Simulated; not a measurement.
# C₃H₃FO: a spread of methods and bases

Aim: run C₃H₃FO under a spread of inputs, and see what each costs and gives.

The runs use an electronic-structure code, Gaussian basis; the settings change from run to run.

### Step 1. The molecule

An earlier PBE0-D4 in a triple-zeta def2 set relaxation fixed the geometry.

8 atoms, charge 0, spin multiplicity 1.

Atoms are counted from 1 here; the program's logs count them from 0.

Bond lengths: F1–C2 1.317 Å, C2–C3 1.327 Å, C2–C5 1.494 Å, C3–O4 1.396 Å, C3–H6 1.079 Å, O4–C5 1.458 Å, C5–H7 1.091 Å, C5–H8 1.091 Å. Angles: F1–C2–C3 137.3°, F1–C2–C5 133.2°, C3–C2–C5 89.5°, C2–C3–O4 95.8°, C2–C3–H6 141.9°, O4–C3–H6 122.3°, C3–O4–C5 88.3°, C2–C5–O4 86.4°, C2–C5–H7 117.3°, C2–C5–H8 117.3°, O4–C5–H7 110.8°, O4–C5–H8 110.8°, H7–C5–H8 111.4°.

As a file:

```xyz
8
C3H3FO
F    -0.13213   -0.94319    1.85080
C     0.00138   -0.24655    0.74088
C     0.39224    0.97395    0.39565
O     0.19762    0.80178   -0.97619
C    -0.24802   -0.55852   -0.69896
H     0.75534    1.89927    0.81538
H     0.41084   -1.28676   -1.17479
H    -1.28517   -0.69718   -1.00866
```

### Step 2. LC-wPBE/6-31G*

Set apart from the defaults: finite nuclei, relativity set to none.

in.yaml

```yaml
crystal:
  periodic: [false, false, false]
  atoms:
    - {symbol: F, position_ang: [-0.132133, -0.943190, 1.850796]}
    - {symbol: C, position_ang: [0.001381, -0.246550, 0.740876]}
    - {symbol: C, position_ang: [0.392240, 0.973948, 0.395647]}
    - {symbol: O, position_ang: [0.197621, 0.801784, -0.976189]}
    - {symbol: C, position_ang: [-0.248018, -0.558524, -0.698957]}
    - {symbol: H, position_ang: [0.755339, 1.899272, 0.815381]}
    - {symbol: H, position_ang: [0.410838, -1.286760, -1.174794]}
    - {symbol: H, position_ang: [-1.285169, -0.697180, -1.008659]}
basis:
  gaussian: {orbitals: "6-31G*", nuclear_model: gaussian}
hamiltonian: {xc: {name: LC-wPBE}, pseudopotentials: {relativity: none}}
output: {forces: true}
```

The run is started by

```console
> dft run in.yaml --threads 2 --pin off --events-out ev --progress --plain --max-ram 4352MiB
```

Standard output:

```text
Functional definition: LC-wPBE
  name "LC-wPBE"
  cite "Vydrov & Scuseria, J. Chem. Phys. 125, 234109 (2006) doi:10.1063/1.2409292"
  cite "Heyd & Scuseria, J. Chem. Phys. 120, 7274 (2004) doi:10.1063/1.1668634"
  cite "Ernzerhof & Perdew, J. Chem. Phys. 109, 3313 (1998) doi:10.1063/1.476928"
  cite "Perdew, Burke & Ernzerhof, Phys. Rev. Lett. 77, 3865 (1996) doi:10.1103/PhysRevLett.77.3865"
  parent pbe
  parameter omega = 0.4/bohr
  exchange = pbe_x_sr(omega) + exact_x_lr(omega)
  correlation = pbe_c
884 factors; their error is unknown
284 factors; integrals over basis functions are off by at most 1.1e-5 eV
mean field evaluation 1: about -7914.2046 eV, gradient 3.2e1 eV
mean field evaluation 2: about -7914.6258 eV, gradient 3.1e1 eV
mean field evaluation 4: about -7916.1632 eV, gradient 1.3e0 eV
mean field evaluation 8: about -7916.1689 eV, gradient 2.9e-2 eV
mean field evaluation 16: about -7916.0860 eV, gradient 2.2e-4 eV
mean field -7916.08596380 eV, -290.9107934540 hartree, gradient 2.4e-5 eV, S^2 0.000000; 0 other end points of the search recorded, 0 dependent functions left out
the calculation of the forces begins
reference -7916.08596381 eV, -290.9107934541 hartree; 19, 19 occupied and 62, 62 virtual orbitals, 884 factors
Total energy: -7916.08596381 eV, -290.9107934541 hartree
Atom 0 at    -0.132133    -0.943190     1.850796 Å, force    -0.038241    -0.188057     0.273889 eV/Å
Atom 1 at     0.001381    -0.246550     0.740876 Å, force     0.092846     0.295313    -0.121090 eV/Å
Atom 2 at     0.392240     0.973948     0.395647 Å, force    -0.098205    -0.260740    -0.056626 eV/Å
Atom 3 at     0.197621     0.801784    -0.976189 Å, force    -0.023444    -0.071571    -0.010924 eV/Å
Atom 4 at    -0.248018    -0.558524    -0.698957 Å, force     0.044331     0.156583    -0.076148 eV/Å
Atom 5 at     0.755339     1.899272     0.815381 Å, force     0.026401     0.073065     0.011613 eV/Å
Atom 6 at     0.410838    -1.286760    -1.174794 Å, force     0.008621    -0.005597    -0.011014 eV/Å
Atom 7 at    -1.285169    -0.697180    -1.008659 Å, force    -0.012309     0.001003    -0.009699 eV/Å
Dipole moment:    -0.034485    -0.102835     0.011238 e Å
```

Wall time 1.2 s (2 threads of Arm Neoverse V2, shared host).

Largest force 0.334 eV/Å, dipole 0.52 D.

### Step 3. HSE06/ANO-RCC-VTZP

This run has multiplicity 3, a point charge of 2.00 e beside it, D3(BJ) with three-body dispersion, the search for lower states set to full.

Changes to in.yaml since step 2:

```diff
@@ -12,4 +12,6 @@
 basis:
-  gaussian: {orbitals: "6-31G*", nuclear_model: gaussian}
-hamiltonian: {xc: {name: LC-wPBE}, pseudopotentials: {relativity: none}}
+  gaussian: {orbitals: ANO-RCC-VTZP, point_charges: [{charge: 2.00, position_ang: [5.064, -0.869, 0.376]}]}
+magnetization: {spin_polarized: true, initial_magnetization: 2}
+hamiltonian: {xc: {name: HSE06}, dispersion: d3bjatm}
+scf: {lower_state_search: full}
 output: {forces: true}
```

The command is unchanged.

Standard output:

```text
Functional definition: HSE06
  name "HSE06"
  cite "Heyd, Scuseria & Ernzerhof, J. Chem. Phys. 118, 8207 (2003) doi:10.1063/1.1564060"
  cite "Krukau, Vydrov, Izmaylov & Scuseria, J. Chem. Phys. 125, 224106 (2006) doi:10.1063/1.2404663"
  cite "Heyd & Scuseria, J. Chem. Phys. 120, 7274 (2004) doi:10.1063/1.1668634"
  cite "Ernzerhof & Perdew, J. Chem. Phys. 109, 3313 (1998) doi:10.1063/1.476928"
  cite "Perdew, Burke & Ernzerhof, Phys. Rev. Lett. 77, 3865 (1996) doi:10.1103/PhysRevLett.77.3865"
  parent pbe
  parameter a = 0.25
  parameter omega = 0.11/bohr
  # The whole range is PBE's own exchange, as in plane waves. The composition of these papers is wPBEh.
  exchange = pbe_x - a*pbe_x_sr(omega) + a*exact_x_sr(omega)
  correlation = pbe_c
1263 factors; their error is unknown
94 factors; integrals over basis functions are off by at most 7.0e-7 eV
mean field evaluation 1: about -7912.4324 eV, gradient 3.2e1 eV
mean field evaluation 2: about -7906.6270 eV, gradient 4.4e1 eV
mean field evaluation 4: about -7917.0629 eV, gradient 4.7e0 eV
mean field evaluation 8: about -7917.1617 eV, gradient 2.0e-1 eV
mean field evaluation 16: about -7917.1662 eV, gradient 1.4e-3 eV
mean field evaluation 32: about -7917.0942 eV, gradient 3.5e0 eV
mean field evaluation 64: about -7917.1662 eV, gradient 3.9e-3 eV
mean field evaluation 96: about -7917.1662 eV, gradient 3.7e-5 eV
mean field evaluation 128: about -7917.0643 eV, gradient 4.4e0 eV
mean field evaluation 160: about -7917.1660 eV, gradient 2.2e-1 eV
mean field evaluation 192: about -7917.1662 eV, gradient 1.1e-3 eV
mean field evaluation 224: about -7783.3935 eV, gradient 1.6e2 eV
mean field -7917.16615366 eV, -290.9504896990 hartree, gradient 2.3e-5 eV, S^2 2.008850; 12 other end points of the search recorded, 0 dependent functions left out
the calculation of the forces begins
reference -7917.16622682 eV, -290.9504923876 hartree; 20, 18 occupied and 172, 174 virtual orbitals, 1263 factors
Total energy: -7917.24027480 eV, -290.9532136007 hartree
Relativity: scalar
Atom 0 at    -0.132133    -0.943190     1.850796 Å, force     0.386677     0.533999    -0.378389 eV/Å
Atom 1 at     0.001381    -0.246550     0.740876 Å, force    -3.661409    -7.637262     0.625836 eV/Å
Atom 2 at     0.392240     0.973948     0.395647 Å, force     3.939915     8.524394    -2.320837 eV/Å
Atom 3 at     0.197621     0.801784    -0.976189 Å, force     0.045291    -0.053013     2.319036 eV/Å
Atom 4 at    -0.248018    -0.558524    -0.698957 Å, force    -0.683302    -0.835422     0.378250 eV/Å
Atom 5 at     0.755339     1.899272     0.815381 Å, force    -0.226502    -0.057416    -0.102923 eV/Å
Atom 6 at     0.410838    -1.286760    -1.174794 Å, force     0.362388    -0.320337    -0.305790 eV/Å
Atom 7 at    -1.285169    -0.697180    -1.008659 Å, force     0.044693    -0.243575    -0.165319 eV/Å
Dipole moment:    -0.590697     0.017717     0.020272 e Å
```

Run time: 45 s. Hardware: 2 threads of Arm Neoverse V2, shared host; peak memory 0.75 GiB.

Largest force 9.673 eV/Å, dipole 2.84 D, ⟨S²⟩ 2.009.

### Step 4. revPBE0/6-31G*

Options: multiplicity 3, D4 dispersion.

Changes to in.yaml since step 3:

```diff
@@ -12,6 +12,4 @@
 basis:
-  gaussian: {orbitals: ANO-RCC-VTZP, point_charges: [{charge: 2.00, position_ang: [5.064, -0.869, 0.376]}]}
+  gaussian: {orbitals: "6-31G*"}
 magnetization: {spin_polarized: true, initial_magnetization: 2}
-hamiltonian: {xc: {name: HSE06}, dispersion: d3bjatm}
-scf: {lower_state_search: full}
-output: {forces: true}
+hamiltonian: {xc: {name: revPBE0}, dispersion: d4}
```

The command is unchanged.

Standard output:

```text
Functional definition: revPBE0
  name "revPBE0"
  cite "Zhang & Yang, Phys. Rev. Lett. 80, 890 (1998) doi:10.1103/PhysRevLett.80.890"
  cite "Adamo & Barone, J. Chem. Phys. 110, 6158 (1999) doi:10.1063/1.478522"
  cite "Perdew, Burke & Ernzerhof, Phys. Rev. Lett. 77, 3865 (1996) doi:10.1103/PhysRevLett.77.3865"
  parameter a = 0.25
  parameter kappa = 1.245
  parameter beta = 0.06672455060314922
  exchange = (1 - a)*pbe_x(kappa = kappa, mu = beta*pi^2/3) + a*exact_x
  correlation = pbe_c(beta = beta)
786 factors; integrals over basis functions are off by at most 7.5e-4 eV
mean field evaluation 1: about -7911.0472 eV, gradient 2.1e1 eV
mean field evaluation 2: about -7911.6804 eV, gradient 1.7e1 eV
mean field evaluation 4: about -7912.9967 eV, gradient 1.8e0 eV
mean field evaluation 8: about -7913.2949 eV, gradient 4.3e-1 eV
mean field evaluation 16: about -7913.2960 eV, gradient 4.8e-4 eV
mean field -7913.29595545 eV, -290.8082625381 hartree, gradient 4.5e-5 eV, S^2 2.008606; 0 other end points of the search recorded, 0 dependent functions left out
reference -7913.29597197 eV, -290.8082631454 hartree; 20, 18 occupied and 61, 63 virtual orbitals, 786 factors
Total energy: -7913.61130780 eV, -290.8198515232 hartree
```

Run time: 1.9 s. Hardware: 2 threads of Arm Neoverse V2, shared host.

⟨S²⟩ 2.009.

### Step 5. PBE0/6-31G*

Options: unrestricted orbitals, atoms shaken by 0.15 Å.

in.yaml

```yaml
crystal:
  periodic: [false, false, false]
  atoms:
    - {symbol: F, position_ang: [-0.014241, -1.168190, 1.663680]}
    - {symbol: C, position_ang: [-0.068176, -0.098835, 0.818597]}
    - {symbol: C, position_ang: [0.511427, 1.113636, 0.354813]}
    - {symbol: O, position_ang: [-0.036807, 0.896725, -1.198032]}
    - {symbol: C, position_ang: [-0.166556, -0.645857, -0.483896]}
    - {symbol: H, position_ang: [0.797844, 1.772495, 0.712175]}
    - {symbol: H, position_ang: [0.464006, -1.564756, -1.293970]}
    - {symbol: H, position_ang: [-1.317614, -0.554770, -1.196848]}
basis:
  gaussian: {orbitals: "6-31G*"}
magnetization: {spin_polarized: true, initial_magnetization: 0}
hamiltonian: {xc: {name: PBE0}}
```

Same command.

Standard output:

```text
Functional definition: PBE0
  name "PBE0"
  cite "Adamo & Barone, J. Chem. Phys. 110, 6158 (1999) doi:10.1063/1.478522"
  cite "Perdew, Burke & Ernzerhof, Phys. Rev. Lett. 77, 3865 (1996) doi:10.1103/PhysRevLett.77.3865"
  parent pbe
  parameter a = 0.25
  parameter kappa = 0.804
  parameter beta = 0.06672455060314922
  exchange = (1 - a)*pbe_x(kappa = kappa, mu = beta*pi^2/3) + a*exact_x
  correlation = pbe_c(beta = beta)
789 factors; integrals over basis functions are off by at most 6.8e-4 eV
mean field evaluation 1: about -7901.7638 eV, gradient 2.6e1 eV
mean field evaluation 2: about -7894.3985 eV, gradient 4.8e1 eV
mean field evaluation 4: about -7904.7006 eV, gradient 4.4e0 eV
mean field evaluation 8: about -7904.7780 eV, gradient 4.3e-1 eV
mean field evaluation 16: about -7904.7789 eV, gradient 1.2e-4 eV
mean field -7904.77885810 eV, -290.4952649835 hartree, gradient 2.8e-5 eV, S^2 0.000000; 1 other end points of the search recorded, 0 dependent functions left out
reference -7904.77887122 eV, -290.4952654656 hartree; 19, 19 occupied and 62, 62 virtual orbitals, 789 factors
Total energy: -7904.77887122 eV, -290.4952654656 hartree
```

Wall time 1.8 s (2 threads of Arm Neoverse V2, shared host).

⟨S²⟩ 0.000.

(Continued in part 2 of 2.)
